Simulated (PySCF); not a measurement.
# A workflow on HCN (hydrogen cyanide)

We compute a transition-state search (HF-D3(0)/aug-cc-pVDZ-DK), then the harmonic vibrations, then the intrinsic reaction coordinate (HF-D3(0)/aug-cc-pVDZ-DK), then the energy (HF-D3(0)/aug-cc-pVDZ-DK), then a single-point energy (CCSD(T)/pc-1), then the energy of HCN (hydrogen cyanide). Input form: a Python script.

Program for the calculation: PySCF 2.14.0.

**The experiment to reproduce.**

NIST CCCBDB quotes, for the gas: dipole moment 2.98 D.

How close the calculation comes is told below.

## 1. The molecule

HCN: 3 atoms, total charge 0, spin state singlet. SMILES: `C#N`. The run starts from this shape.

Bond lengths: C1–N2 1.146 Å, C1–H3 1.282 Å. Angles: N2–C1–H3 63.5°.

## 2. A saddle-point search at HF-D3(0)/aug-cc-pVDZ-DK (sfX2C) (run 1)

geometry.xyz reads:

```xyz
3

C     -0.005600    -0.024400    -0.005600
N      0.252000     1.061000     0.255200
H      1.216574     0.328880    -0.166828
```

job.py reads:

```python
from pyscf import gto
from pyscf.geomopt.geometric_solver import kernel as optimise

mol = gto.Mole()
mol.atom = 'geometry.xyz'
mol.max_memory = 1860
mol.verbose = 3
mol.basis = 'aug-cc-pvdz-dk'
mol.charge = 0
mol.spin = 0
mol.build()

mf = mol.RHF()
mf = mf.x2c()
mf.disp = 'd3zero'
converged, mol_eq = optimise(mf, maxsteps=60, transition=True, hessian=True)
print('converged:', converged)
print(mol_eq.tostring())

mf.reset(mol_eq)
mol = mol_eq
mf.kernel()
e_final = mf.e_tot
print('E(%s) = %.9f' % ('HF', e_final))
```

Command:

```bash
$ OMP_NUM_THREADS=1 python job.py
```

Log:

```text
converged SCF energy = -92.8616259830211

WARN: DFTD3 does not support analytical Hessian, using finite difference

WARN: Mole.unit (angstrom) is changed to Bohr

maxiter                   60
transition                True
----------------------------------------------------------
 Transition state optimization requested.
Custom engine selected.
Requested bond order-based connectivity but it is not available in the current engine
Bonds will be generated from interatomic distances less than 1.20 times sum of covalent radii
9 internal coordinates being used (instead of 9 Cartesians)
Internal coordinate system (atoms numbered from 1):
Distance 1-2
Distance 1-3
Angle 2-1-3
Translation-X 1-3
Translation-Y 1-3
Translation-Z 1-3
Rotation-A 1-3
Rotation-B 1-3
Rotation-C 1-3
> ===== Optimization Info: ====
> Job type: Transition state optimization
> Maximum number of optimization cycles: 60
> Initial / maximum trust radius (Angstrom): 0.010 / 0.030
> Convergence Criteria:
> Will converge when all 5 criteria are reached:
>  |Delta-E| < 1.00e-06
>  RMS-Grad  < 3.00e-04
>  Max-Grad  < 4.50e-04
>  RMS-Disp  < 1.20e-03
>  Max-Disp  < 1.80e-03
> === End Optimization Info ===

Geometry optimization cycle 1
Cartesian coordinates (Angstrom)
 Atom        New coordinates             dX        dY        dZ
   C  -0.005600  -0.024400  -0.005600    0.000000  0.000000  0.000000
   N   0.252000   1.061000   0.255200    0.000000  0.000000  0.000000
   H   1.216574   0.328880  -0.166828    0.000000  0.000000  0.000000

WARN: Mole.unit (angstrom) is changed to Bohr

converged SCF energy = -92.8616259830691
--------------- sfX2C1eRHF_Scanner gradients ---------------
         x                y                z
0 C     0.0265144480     0.0878962811     0.0198973246
1 N    -0.0458120664    -0.0668870717    -0.0095989219
2 H     0.0192976184    -0.0210092094    -0.0102984027
----------------------------------------------
cycle 1: E = -92.8616259831  dE = -92.8616  norm(grad) = 0.128099
>> Using Hessian data provided via params...
>> Initial Cartesian Hessian Eigenvalues
Hessian Eigenvalues: -1.41519e-01 -8.04589e-02 -7.46236e-03 ... 1.90414e-02 3.24970e-01 2.93509e+00

== Summary of harmonic free energy analysis ==
Note: Rotational symmetry is set to 1 regardless of true symmetry
1 Imaginary Frequencies (cm^-1): 767.834i
Note: Free energy does not include contribution from imaginary mode(s)

Free energy contributions calculated at @ 300.00 K:
Zero-point vibrational energy:                                    6.9588 kcal/mol
H   (Trans + Rot + Vib = Tot):   1.4904 +   0.8942 +   0.0001 =   2.3848 kcal/mol
S   (Trans + Rot + Vib = Tot):  35.8748 +  16.2479 +   0.0004 =  52.1231 cal/mol/K
TS  (Trans + Rot + Vib = Tot):  10.7624 +   4.8744 +   0.0001 =  15.6369 kcal/mol

Ground State Electronic Energy    : E0                        =   -92.86162598 au (    -58271.5501 kcal/mol)
Free Energy Correction (Harmonic) : ZPVE + [H-TS]_T,R,V       =    -0.01002919 au (        -6.2934 kcal/mol)
Gibbs Free Energy (Harmonic)      : E0 + ZPVE + [H-TS]_T,R,V  =   -92.87165517 au (    -58277.8435 kcal/mol)

Step    0 : Gradient = 7.396e-02/9.394e-02 (rms/max) Energy = -92.8616259831
Hessian Eigenvalues: -1.16157e-01 -5.78442e-08 -2.72092e-08 ... 1.45667e-04 3.06679e-01 1.49179e+00

Geometry optimization cycle 2
Cartesian coordinates (Angstrom)
 Atom        New coordinates             dX        dY        dZ
   C   0.003739  -0.026435  -0.008213    0.009339 -0.002035 -0.002613
   N   0.247276   1.070590   0.259018   -0.004724  0.009590  0.003818
   H   1.211959   0.321325  -0.168033   -0.004615 -0.007555 -0.001205
converged SCF energy = -92.862089554513
--------------- sfX2C1eRHF_Scanner gradients ---------------
         x                y                z
0 C     0.0208402303     0.0625623418     0.0137369338
1 N    -0.0367577120    -0.0422937290    -0.0043852911
2 H     0.0159174817    -0.0202686128    -0.0093516427
----------------------------------------------
cycle 2: E = -92.8620895545  dE = -0.000463571  norm(grad) = 0.091912
Step    1 : Displace = 1.011e-02/1.135e-02 (rms/max) Trust = 1.000e-02 (=) Grad = 5.307e-02/6.736e-02 (rms/max) E (change) = -92.8620895545 (-4.636e-04) Quality = 0.991
Hessian Eigenvalues: -1.12101e-01 -5.78442e-08 -2.72092e-08 ... 1.45663e-04 3.11264e-01 1.46619e+00

Geometry optimization cycle 3
Cartesian coordinates (Angstrom)
 Atom        New coordinates             dX        dY        dZ
   C   0.017216  -0.027732  -0.011505    0.013477 -0.001297 -0.003292
   N   0.241828   1.081304   0.263320   -0.005448  0.010714  0.004302
   H   1.203930   0.311909  -0.169043   -0.008029 -0.009416 -0.001010
converged SCF energy = -92.8619283491623
--------------- sfX2C1eRHF_Scanner gradients ---------------
         x                y                z
0 C     0.0176635536     0.0382373441     0.0073307587
1 N    -0.0273225935    -0.0190783046     0.0003442251
2 H     0.0096590400    -0.0191590394    -0.0076749837
----------------------------------------------
cycle 3: E = -92.8619283492  dE = 0.000161205  norm(grad) = 0.0588025
Step    2 : Displace = 1.305e-02/1.393e-02 (rms/max) Trust = 1.414e-02 (+) Grad = 3.395e-02/4.275e-02 (rms/max) E (change) = -92.8619283492 (+1.612e-04) Quality = 0.968
Hessian Eigenvalues: -1.09061e-01 -5.78442e-08 -2.72092e-08 ... 1.45664e-04 3.23602e-01 1.44231e+00

Geometry optimization cycle 4
Cartesian coordinates (Angstrom)
 Atom        New coordinates             dX        dY        dZ
   C   0.039534  -0.025673  -0.015729    0.022318  0.002059 -0.004225
   N   0.232301   1.094110   0.269114   -0.009527  0.012806  0.005794
   H   1.191139   0.297043  -0.170612   -0.012791 -0.014866 -0.001569
converged SCF energy = -92.860492898098
--------------- sfX2C1eRHF_Scanner gradients ---------------
         x                y                z
0 C     0.0194533821     0.0193250557     0.0014291001
1 N    -0.0172867360    -0.0022924007     0.0030690560
2 H    -0.0021666461    -0.0170326550    -0.0044981561
----------------------------------------------
cycle 4: E = -92.8604928981  dE = 0.00143545  norm(grad) = 0.0371817
Step    3 : Displace = 1.996e-02/2.276e-02 (rms/max) Trust = 2.000e-02 (+) Grad = 2.147e-02/2.746e-02 (rms/max) E (change) = -92.8604928981 (+1.435e-03) Quality = 0.980
Hessian Eigenvalues: -1.13416e-01 -5.78442e-08 -2.72092e-08 ... 1.45664e-04 3.47915e-01 1.44226e+00

Geometry optimization cycle 5
Cartesian coordinates (Angstrom)
 Atom        New coordinates             dX        dY        dZ
   C   0.067352  -0.015826  -0.018873    0.027818  0.009847 -0.003143
   N   0.208737   1.109799   0.278783   -0.023565  0.015689  0.009670
   H   1.186885   0.271507  -0.177139   -0.004254 -0.025536 -0.006526
converged SCF energy = -92.8577539688287
--------------- sfX2C1eRHF_Scanner gradients ---------------
         x                y                z
0 C     0.0211210254     0.0100071117    -0.0016484989
1 N    -0.0084279025     0.0019729811     0.0023974734
2 H    -0.0126931228    -0.0119800929    -0.0007489745
----------------------------------------------
cycle 5: E = -92.8577539688  dE = 0.00273893  norm(grad) = 0.0305749
Step    4 : Displace = 2.879e-02/2.955e-02 (rms/max) Trust = 2.828e-02 (+) Grad = 1.765e-02/2.343e-02 (rms/max) E (change) = -92.8577539688 (+2.739e-03) Quality = 0.993
Hessian Eigenvalues: -1.42896e-01 -5.78442e-08 -2.72092e-08 ... 1.45653e-04 3.88075e-01 1.44388e+00

Geometry optimization cycle 6
Cartesian coordinates (Angstrom)
 Atom        New coordinates             dX        dY        dZ
   C   0.084818  -0.002117  -0.018652    0.017466  0.013709  0.000221
   N   0.176254   1.124609   0.290125   -0.032483  0.014810  0.011341
   H   1.201903   0.242989  -0.188701    0.015018 -0.028517 -0.011562
converged SCF energy = -92.856490174075
--------------- sfX2C1eRHF_Scanner gradients ---------------
         x                y                z
0 C     0.0110810927     0.0036872445    -0.0013206243
1 N    -0.0023781601     0.0006759371     0.0007112709
2 H    -0.0087029326    -0.0043631816     0.0006093533
----------------------------------------------
cycle 6: E = -92.8564901741  dE = 0.00126379  norm(grad) = 0.0154887
Step    5 : Displace = 3.196e-02/3.667e-02 (rms/max) Trust = 3.000e-02 (+) Grad = 8.942e-03/1.175e-02 (rms/max) E (change) = -92.8564901741 (+1.264e-03) Quality = 0.879
Hessian Eigenvalues: -1.82878e-01 -5.78427e-08 -2.72083e-08 ... 1.50403e-04 3.40032e-01 1.44316e+00

Geometry optimization cycle 7
Cartesian coordinates (Angstrom)
 Atom        New coordinates             dX        dY        dZ
   C   0.080661   0.015380  -0.012655   -0.004157  0.017497  0.005997
   N   0.172552   1.141525   0.295869   -0.003701  0.016916  0.005744
   H   1.209845   0.208636  -0.200409    0.007942 -0.034353 -0.011709
converged SCF energy = -92.8564319509798
--------------- sfX2C1eRHF_Scanner gradients ---------------
         x                y                z
0 C     0.0003976878    -0.0005116387    -0.0002351727
1 N     0.0005764078     0.0001125241    -0.0000917974
2 H    -0.0009740957     0.0003991146     0.0003269701
----------------------------------------------
cycle 7: E = -92.856431951  dE = 5.82231e-05  norm(grad) = 0.00142956
Step    6 : Displace = 2.027e-02/2.435e-02 (rms/max) Trust = 3.000e-02 (=) Grad = 8.254e-04/1.102e-03 (rms/max) E (change) = -92.8564319510 (+5.822e-05) Quality = 0.646
Hessian Eigenvalues: -1.97139e-01 -5.76715e-08 -2.71358e-08 ... 3.03589e-03 3.22362e-01 1.44304e+00

Geometry optimization cycle 8
Cartesian coordinates (Angstrom)
 Atom        New coordinates             dX        dY        dZ
   C   0.077580   0.015891  -0.011840   -0.003081  0.000511  0.000814
   N   0.175921   1.141888   0.295248    0.003369  0.000363 -0.000621
   H   1.209567   0.207769  -0.200599   -0.000279 -0.000867 -0.000189
converged SCF energy = -92.8564316410666
--------------- sfX2C1eRHF_Scanner gradients ---------------
         x                y                z
0 C    -0.0000231437     0.0000223696     0.0000115251
1 N     0.0000044483    -0.0000324322    -0.0000104197
2 H     0.0000186955     0.0000100626    -0.0000011054
----------------------------------------------
cycle 8: E = -92.8564316411  dE = 3.09913e-07  norm(grad) = 5.29251e-05
Step    7 : Displace = 1.631e-03/1.913e-03 (rms/max) Trust = 3.000e-02 (=) Grad = 3.056e-05/3.435e-05 (rms/max) E (change) = -92.8564316411 (+3.099e-07) Quality = 0.565
Hessian Eigenvalues: -1.94867e-01 -5.76675e-08 -2.71329e-08 ... 2.49071e-03 3.23678e-01 1.44497e+00

Geometry optimization cycle 9
Cartesian coordinates (Angstrom)
 Atom        New coordinates             dX        dY        dZ
   C   0.077668   0.015775  -0.011893    0.000088 -0.000115 -0.000053
   N   0.175795   1.141791   0.295246   -0.000126 -0.000097 -0.000001
   H   1.209604   0.207981  -0.200545    0.000037  0.000212  0.000054
converged SCF energy = -92.8564316408828
--------------- sfX2C1eRHF_Scanner gradients ---------------
         x                y                z
0 C     0.0000072211     0.0000079547     0.0000007635
1 N    -0.0000083423    -0.0000074911    -0.0000003841
2 H     0.0000011212    -0.0000004636    -0.0000003793
----------------------------------------------
cycle 9: E = -92.8564316409  dE = 1.83775e-10  norm(grad) = 1.56038e-05
Step    8 : Displace = 4.565e-05/5.499e-05 (rms/max) Trust = 3.000e-02 (=) Grad = 9.009e-06/1.122e-05 (rms/max) E (change) = -92.8564316409 (+1.838e-10) Quality = 0.602
Hessian Eigenvalues: -1.94867e-01 -5.76675e-08 -2.71329e-08 ... 2.49071e-03 3.23678e-01 1.44497e+00
Converged! =D

converged: True
C           0.07766833        0.01577537       -0.01189296
N           0.17579484        1.14179104        0.29524639
H           1.20960389        0.20798107       -0.20054539
converged SCF energy = -92.8564316410726
E(HF) = -92.856431641
```

Run time: 50 s. Hardware: 1 thread of Intel Xeon at 2.50GHz (Skylake/Cascade Lake), shared host; peak memory 0.17 GiB.

Step by step:

| step | energy from the first frame kept (eV) | largest force (eV/Å) |
| --- | --- | --- |
| 0 | 0.0000 | 4.8306 |
| 1 | -0.0126 | 3.4637 |
| 2 | -0.0082 | 2.1985 |
| 3 | 0.0308 | 1.4119 |
| 4 | 0.1054 | 1.2048 |
| 5 | 0.1398 | 0.6044 |
| 6 | 0.1413 | 0.0567 |
| 7 | 0.1413 | 0.0018 |
| 8 | 0.1413 | 0.0006 |

After the run. Bond lengths: C1–N2 1.171 Å, C1–H3 1.164 Å. Angles: N2–C1–H3 78.6°.

## 3. Vibrational wavenumbers at HF-D3(0)/aug-cc-pVDZ-DK (sfX2C) (run 2)

input.xyz reads:

```xyz
3
CHN
C     -0.093074    -0.590760    -0.152148
N      0.005053     0.535256     0.154991
H      1.038862    -0.398554    -0.340800
```

calc.py reads:

```python
# C#N
import numpy
from pyscf import gto, scf, symm
from pyscf.hessian import thermo

system = gto.Mole()
system.atom = 'input.xyz'
system.max_memory = 1860
system.verbose = 3
system.basis = 'aug-cc-pvdz-dk'
system.build()

calc0 = scf.RHF(system)
calc0 = calc0.sfx2c1e()
calc0.disp = 'd3zero'
calc0.kernel()

e_final = calc0.e_tot
print(f'total energy: {e_final:.8f} hartree')
hess = calc0.Hessian().kernel()
modes = thermo.harmonic_analysis(system, hess)
print('frequencies (1/cm)', numpy.round(modes['freq_wavenumber'], 1))
symm.geom.TOLERANCE = 1e-3  # for the symmetry number
th = thermo.thermo(calc0, modes['freq_au'], 298.15, 101325)
thermo.dump_thermo(system, th)
```

Command:

```bash
$ OMP_NUM_THREADS=1 python calc.py
```

Log:

```text
converged SCF energy = -92.8564316410281
total energy: -92.85643164 hartree

WARN: DFTD3 does not support analytical Hessian, using finite difference

WARN: Mole.unit (angstrom) is changed to Bohr

frequencies (1/cm) [   0. +1178.1j 2210.1   +0.j  2843.    +0.j ]
temperature 298.1500 [K]
pressure 101325.00 [Pa]
Rotational constants [GHz] 408.50869 55.83278 49.11941
Symmetry number 1
Zero-point energy (ZPE) 0.01151 [Eh]   30223.808 [J/mol]
                           tot       elec      trans        rot        vib
Entropy [J/mol/K]       218.120      0.000    149.862     68.256      0.002
Cv [J/mol/K]             24.967      0.000     12.472     12.472      0.024
Cp [J/mol/K]             33.282      0.000     20.786     12.472      0.024
Internal energy [J/mol]                      3718.434   3718.434  30224.463
Internal energy [Eh]   -92.84209  -92.85643
Enthalpy [J/mol]                             6197.391   3718.434  30224.463
Enthalpy [Eh]          -92.84114
Gibbs free energy [J/mol]                  -38484.108 -16631.970  30223.747
Gibbs free energy [Eh] -92.86591
```

It took 23 s on 1 thread of Intel Xeon at 2.50GHz (Skylake/Cascade Lake), shared host; peak memory 0.16 GiB.

(Continued in part 2 of 3.)
